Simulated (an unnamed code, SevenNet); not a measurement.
## bcc Na: properties by level of theory

Reference values: lattice constant a 4.214 Å (measured, static lattice: zero-point anharmonic expansion removed, our sources range from 4.207 to 4.214; as tabulated in Mejia-Rodriguez and Trickey (2018), arXiv:1807.09216); bulk modulus 7.9 GPa (measured, 0 K value with the zero-point phonon effect removed, our sources range from 7.63 to 7.91; as tabulated in Mejia-Rodriguez and Trickey (2018), arXiv:1807.09216).

```json
[
 {"level (code)": "SevenNet-l3i5", "lattice parameter a (Å)": "4.188", "bulk modulus B0 (GPa)": "6.87"},
 {"level (code)": "LDA (unnamed code)", "lattice parameter a (Å)": "4.053", "bulk modulus B0 (GPa)": "9.14"},
 {"level (code)": "PBEsol (unnamed code)", "lattice parameter a (Å)": "4.171", "bulk modulus B0 (GPa)": "7.88"},
 {"level (code)": "RPBE (unnamed code)", "lattice parameter a (Å)": "4.289", "bulk modulus B0 (GPa)": "7.03"},
 {"level (code)": "r²SCAN (unnamed code)", "lattice parameter a (Å)": "4.223", "bulk modulus B0 (GPa)": "7.66"},
 {"level (code)": "PBE0 (unnamed code)", "lattice parameter a (Å)": "4.226", "bulk modulus B0 (GPa)": "7.55"}
]
```

Differences from the reference values (errors of the level alone only where the reference is corrected to a static lattice):

```json
[
 {"level": "SevenNet-l3i5", "lattice constant a (%)": "-0.62", "bulk modulus (%)": "-13.0"},
 {"level": "LDA", "lattice constant a (%)": "-3.82", "bulk modulus (%)": "+15.7"},
 {"level": "PBEsol", "lattice constant a (%)": "-1.02", "bulk modulus (%)": "-0.3"},
 {"level": "RPBE", "lattice constant a (%)": "+1.78", "bulk modulus (%)": "-11.0"},
 {"level": "r²SCAN", "lattice constant a (%)": "+0.21", "bulk modulus (%)": "-3.0"},
 {"level": "PBE0", "lattice constant a (%)": "+0.28", "bulk modulus (%)": "-4.4"}
]
```

Nearest: lattice constant a, r²SCAN or PBE0; bulk modulus, PBEsol or r²SCAN.

Machine-learned potentials (SevenNet-l3i5) are trained on DFT data: a solid inside that data is no test of them.

The unnamed code's density-functional and Hartree–Fock values are scalar-relativistic unless marked +SOC, with PAW data made under PBE.

Differences are worked out from the printed values.

The computed numbers hold no vibrational or temperature effects.

The unnamed code is an electronic-structure program.
